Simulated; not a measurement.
**AlHO (singlet): correlated methods under varied settings at a displaced geometry (v1)**

Aim: run AlHO (singlet) at one geometry under a spread of methods and options, and see what each costs and gives.

Computed with an electronic-structure code, Gaussian basis. Level: the settings change from run to run.

31 further runs of the same task are left out: 12 for a known fault of the program, 4 that didn't finish, 15 set aside as unsound or not needed.

### 1 What is computed

The geometry is a PBE0/def2-TZVP stationary point (not a proven minimum) with its atoms shifted at random (size 0.040 Å).

3 atoms, charge 0, spin multiplicity 1.

Atoms are counted from 1 here; the program's logs count them from 0.

Bond lengths: Al1–O2 1.605 Å, Al1–H3 1.516 Å. Angles: O2–Al1–H3 178.0°.

### 2 CISD/def2-SVP

in.yaml reads:

```yaml
crystal:
  periodic: [false, false, false]
  atoms:
    - {symbol: Al, position_ang: [-0.015433, -0.009008, 0.030111]}
    - {symbol: O, position_ang: [-0.016266, -0.025151, -1.574790]}
    - {symbol: H, position_ang: [0.031698, 0.034159, 1.544679]}
basis:
  gaussian: {orbitals: def2-SVP, fitting: {mean_field: def2-universal-jkfit}}
hamiltonian: {pseudopotentials: {relativity: scalar}}
correlation: {active_space: {ras: {orbitals: [5, 0, 26], electrons: 10, max_holes: 2, max_particles: 2}, fixed_orbitals: true}}
output: {forces: true}
```

Command:

```
$ dft run in.yaml --threads 1 --pin off --events-out ev --progress --plain --max-ram 2393MiB
```

Log:

```text
Functional definition: HF
  name "HF"
  cite "Fock, Z. Phys. 61, 126 (1930) doi:10.1007/BF01340294"
  parent pbe
  exchange = exact_x
  correlation = 0
223 factors; integrals over basis functions are off by at most 3.4e-1 eV
mean field evaluation 1: about -8636.3971 eV, gradient 5.2e1 eV
mean field evaluation 2: about -8630.5384 eV, gradient 7.6e1 eV
mean field evaluation 4: about -8642.8598 eV, gradient 7.1e-1 eV
mean field evaluation 8: about -8642.8641 eV, gradient 1.0e-6 eV
mean field -8642.86410256 eV, -317.6193974252 hartree, gradient 1.0e-6 eV, S^2 0.000000; 0 other end points of the search recorded, 0 dependent functions left out
reference -8642.86410256 eV, -317.6193974252 hartree; 11, 11 occupied and 26, 26 virtual orbitals, 223 factors
state -8649.66037635 eV, -317.8691558804 hartree
the calculation of the forces begins
Total energy: -8649.66037635 eV, -317.8691558804 hartree
Relativity: scalar
Atom 0 at    -0.015433    -0.009008     0.030111 Å, force     0.039376     0.013987    -0.999923 eV/Å
Atom 1 at    -0.016266    -0.025151    -1.574790 Å, force    -0.028500    -0.013549     0.372347 eV/Å
Atom 2 at     0.031698     0.034159     1.544679 Å, force    -0.010876    -0.000439     0.627576 eV/Å
Dipole moment:    -0.011326     0.002116     0.917599 e Å
```

It took 0.54 s on 1 thread of Arm Neoverse V2, shared host.

From the report: 12,385 determinants.

### 3 CASCI(8,5)/cc-pVDZ

in.yaml reads:

```yaml
crystal:
  periodic: [false, false, false]
  atoms:
    - {symbol: Al, position_ang: [-0.015433, -0.009008, 0.030111]}
    - {symbol: O, position_ang: [-0.016266, -0.025151, -1.574790]}
    - {symbol: H, position_ang: [0.031698, 0.034159, 1.544679]}
basis:
  gaussian: {orbitals: cc-pVDZ, fitting: {mean_field: def2-universal-jkfit}}
correlation: {active_space: {window: {electrons: 8, orbitals: 5}, fixed_orbitals: true, states: [{multiplicity: 1, weights: [0.5, 1]}, {multiplicity: 3, weights: [1]}]}}
accuracy: high
```

The command is unchanged.

Log:

```text
Functional definition: HF
  name "HF"
  cite "Fock, Z. Phys. 61, 126 (1930) doi:10.1007/BF01340294"
  parent pbe
  exchange = exact_x
  correlation = 0
223 factors; integrals over basis functions are off by at most 3.4e-1 eV
mean field evaluation 1: about -8628.0715 eV, gradient 5.2e1 eV
mean field evaluation 2: about -8622.1973 eV, gradient 7.6e1 eV
mean field evaluation 4: about -8634.5632 eV, gradient 7.1e-1 eV
mean field evaluation 8: about -8634.5681 eV, gradient 1.7e-8 eV
mean field -8634.56813282 eV, -317.3145261606 hartree, gradient 1.7e-8 eV, S^2 0.000000; 0 other end points of the search recorded, 0 dependent functions left out
reference -8634.56813282 eV, -317.3145261606 hartree; 11, 11 occupied and 26, 26 virtual orbitals, 223 factors
state -8634.65639862 eV, -317.3177698691 hartree
state -8629.25014982 eV, -317.1190938900 hartree
state -8629.46326691 eV, -317.1269257986 hartree
Total energy: -8630.41664642 eV, -317.1619618493 hartree
```

Wall time 0.09 s (1 thread of Arm Neoverse V2, shared host).

From the report: 17 determinants; active occupations (of the averaged states) 2.00, 2.00, 1.99, 1.20, 0.81.

### 4 NEVPT2(2,4)/6-31G*

in.yaml reads:

```yaml
crystal:
  periodic: [false, false, false]
  atoms:
    - {symbol: Al, position_ang: [-0.015433, -0.009008, 0.030111]}
    - {symbol: O, position_ang: [-0.016266, -0.025151, -1.574790]}
    - {symbol: H, position_ang: [0.031698, 0.034159, 1.544679]}
basis:
  gaussian: {orbitals: "6-31G*"}
correlation: {method: sc_nevpt2, electrons: valence, active_space: {window: {electrons: 2, orbitals: 4}}}
```

Launched as before.

Log:

```text
Functional definition: HF
  name "HF"
  cite "Fock, Z. Phys. 61, 126 (1930) doi:10.1007/BF01340294"
  parent pbe
  exchange = exact_x
  correlation = 0
322 factors; integrals over basis functions are off by at most 8.3e-4 eV
mean field evaluation 1: about -8627.6583 eV, gradient 5.3e1 eV
mean field evaluation 2: about -8627.6660 eV, gradient 5.3e1 eV
mean field evaluation 4: about -8634.0684 eV, gradient 4.4e0 eV
mean field evaluation 8: about -8634.1437 eV, gradient 7.6e-4 eV
mean field -8634.14368425 eV, -317.2989279635 hartree, gradient 1.1e-6 eV, S^2 0.000000; 0 other end points of the search recorded, 0 dependent functions left out
reference -8634.14368425 eV, -317.2989279635 hartree; 11, 11 occupied and 25, 25 virtual orbitals, 322 factors
state -8634.86352190 eV, -317.3253815092 hartree
state -8634.86352190 eV, -317.3253815092 hartree; corrected -8641.11904891 eV, -317.5552678868 hartree
Total energy: -8641.11904891 eV, -317.5552678868 hartree
```

Run time: 1.4 s. Hardware: 1 thread of Arm Neoverse V2, shared host.

From the report: 16 determinants; active occupations 1.95, 0.04, 0.00, 0.00.

### 5 NEVPT4(SD)(2,7)/6-31G*

Changes to in.yaml since step 4:

```diff
@@ -8,2 +8,3 @@
   gaussian: {orbitals: "6-31G*"}
-correlation: {method: sc_nevpt2, electrons: valence, active_space: {window: {electrons: 2, orbitals: 4}}}
+hamiltonian: {pseudopotentials: {relativity: scalar}}
+correlation: {method: fic_nevpt4_sd, electrons: outside_noble_gas, active_space: {window: {electrons: 2, orbitals: 7}, states: [{multiplicity: 1, weights: [1, 1, 1]}, {multiplicity: 3, weights: [1]}]}}
```

Same command.

Log (excerpt; [...] marks lines left out):

```text
Functional definition: HF
  name "HF"
  cite "Fock, Z. Phys. 61, 126 (1930) doi:10.1007/BF01340294"
  parent pbe
[...]
566 factors; integrals over basis functions are off by at most 1.0e-7 eV
[...]
mean field -8646.24445237 eV, -317.7436229895 hartree, gradient 1.3e-6 eV, S^2 0.000000; 0 other end points of the search recorded, 0 dependent functions left out
reference -8646.24445237 eV, -317.7436229895 hartree; 11, 11 occupied and 25, 25 virtual orbitals, 566 factors
state -8646.57341070 eV, -317.7557119853 hartree
state -8643.45380227 eV, -317.6410684902 hartree
state -8643.13980215 eV, -317.6295291983 hartree
state -8646.57341070 eV, -317.7557119853 hartree; corrected -8653.14800856 eV, -317.9973240003 hartree
state -8643.45380227 eV, -317.6410684902 hartree; corrected -8649.10492968 eV, -317.8487435919 hartree
state -8643.13980215 eV, -317.6295291983 hartree; corrected -8648.67212311 eV, -317.8328382438 hartree
state -8643.90845174 eV, -317.6577765499 hartree
state -8643.90845174 eV, -317.6577765499 hartree; corrected -8649.48783100 eV, -317.8628149557 hartree
Total energy: -8650.10322309 eV, -317.8854301979 hartree
Relativity: scalar
```

Run time: 4.6 s. Hardware: 1 thread of Arm Neoverse V2, shared host.

From the report: 37 determinants; active occupations (of the averaged states) 1.18, 0.48, 0.25, 0.08, 0.00, 0.00, 0.00.

### 6 CCSDT(Q) on RHF/6-31G

in.yaml reads:

```yaml
crystal:
  periodic: [false, false, false]
  atoms:
    - {symbol: Al, position_ang: [-0.015433, -0.009008, 0.030111]}
    - {symbol: O, position_ang: [-0.016266, -0.025151, -1.574790]}
    - {symbol: H, position_ang: [0.031698, 0.034159, 1.544679]}
basis:
  gaussian: {orbitals: 6-31G}
magnetization: {spin_polarized: false}
correlation: {method: ccsdt_q, electrons: valence}
output: {forces: true}
```

Launched as before.

Log (excerpt; [...] marks lines left out):

```text
Functional definition: HF
  name "HF"
  cite "Fock, Z. Phys. 61, 126 (1930) doi:10.1007/BF01340294"
  parent pbe
[...]
443 factors; integrals over basis functions are off by at most 5.1e-8 eV
[...]
mean field -8632.70177641 eV, -317.2459388277 hartree, gradient 2.0e-6 eV, S^2 0.000000; 0 other end points of the search recorded, 0 dependent functions left out
6 core orbitals not correlated: weight in the atoms' cores, before any rotation towards them, 1.000 or more for the frozen orbitals, at most 0.000 for the correlated occupied ones
reference -8632.70177641 eV, -317.2459388277 hartree; 5, 5 occupied and 13, 13 virtual orbitals, 443 factors
second order -5.36732048 eV of doubles, -0.00000000 eV of singles
cycle   1  -4.59035724 eV  change    7.8e-1 eV  update   2.2e-1
[...]
cycle  19  -5.50223642 eV  change    5.9e-7 eV  update   2.8e-7
perturbative correction -0.04659194 eV, -0.0017122221 hartree
[...]
Total energy: -8638.25060477 eV, -317.4498545086 hartree
Atom 0 at    -0.015433    -0.009008     0.030111 Å, force    -0.004289     0.016614     1.970009 eV/Å
Atom 1 at    -0.016266    -0.025151    -1.574790 Å, force    -0.018528    -0.043096    -3.276235 eV/Å
Atom 2 at     0.031698     0.034159     1.544679 Å, force     0.022817     0.026482     1.306226 eV/Å
Dipole moment:    -0.005607     0.004787     0.837967 e Å
```

It took 3 s on 1 thread of Arm Neoverse V2, shared host.

From the report: correlation -5.5488 eV; T1 0.039; largest double amplitude 0.09.

### 7 All runs side by side

```csv
level,correlated,functions,energy (eV),time
CISD/def2-SVP (relativity set),valence,37,-8649.6604,0.54 s
"CASCI(8,5)/cc-pVDZ (mean of several states)",,37,-8630.4166,0.09 s
"NEVPT2(2,4)/6-31G*",valence,36,-8641.1190,1.4 s
"NEVPT4(SD)(2,7)/6-31G* (mean of several states, relativity set)",outside noble gas,36,-8650.1032,4.6 s
CCSDT(Q) on RHF/6-31G,valence,24,-8638.2506,3 s
```

### 8 Summary of results

| quantity | value |
| --- | --- |
| runs | 5 |
| quickest | CASCI(8,5)/cc-pVDZ (mean of several states), 0.09 s |
| slowest | NEVPT4(SD)(2,7)/6-31G* (mean of several states, relativity set), 4.6 s |

In words: Total energies in different bases, with other cores or another treatment of relativity can't be set against each other. NEVPT4(SD)(2,7)/6-31G* (mean of several states, relativity set) took 51 times as long as CASCI(8,5)/cc-pVDZ (mean of several states); the jobs differ in more than the method.
